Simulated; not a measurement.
In r²SCAN in a plane-wave PAW code, TiPbO3 in the cubic perovskite structure (Pm-3m) relaxes to a = 3.936 Å. Ti has 6 nearest neighbours from 1.97 Å (octahedral); Pb has 12 nearest neighbours from 2.78 Å (cuboctahedral). Its formation energy from the elements is -2.48 eV/atom, with no fitted shifts.

It is gapped at this level: 1.93 eV (smallest direct gap 1.93 eV). The valence maximum lies at X and the conduction minimum at Γ. The screened hybrid HSE06 puts the gap at 2.73 eV. Gap from r²SCAN with spin–orbit coupling: 1.89 eV. The hole mass is 0.25, 0.76, 0.76 mₑ (principal values).

An equation-of-state fit gives a bulk modulus of 1930 kbar. The relaxed-ion elastic constants in GPa are C11 = 320, C12 = 129, C44 = 108. The elastic constants imply a Debye temperature near 509 K. Perturbation theory gives ε∞ = 7.58. Born charges are Ti +7.09, Pb +3.87, O -3.65 e. The phonon dispersion is unstable, down to 173i cm⁻¹. Without the LO–TO term the highest mode at Γ lies at 485 cm⁻¹. Bader charges are Ti +2.34, Pb +1.45, O -1.27 e.

Measured, for comparison: a (Å) 3.930 [0 K or low temperature; 0 K; as given in D. I. Bilc, R. Orlando, R. Shaltaf et al., Physical Review B (2008), arXiv:0805.0753] against 3.936. The calculation is for a static lattice.

This is a known high-temperature phase of the composition, computed here at zero pressure and temperature. The cell was relaxed with r²SCAN under the symmetry of its start. No spin polarisation was allowed. The references are the lowest solids computed at this level, not always the standard phases (solids in place of the gases). Scalar-relativistic: spin–orbit coupling is off unless named, which matters more the heavier the elements.

Potentials: the earlier of the program's two PAW sets. The files were generated under PBE; for other functionals the program regenerates the frozen cores, and for LDA and PBEsol the local potential too.
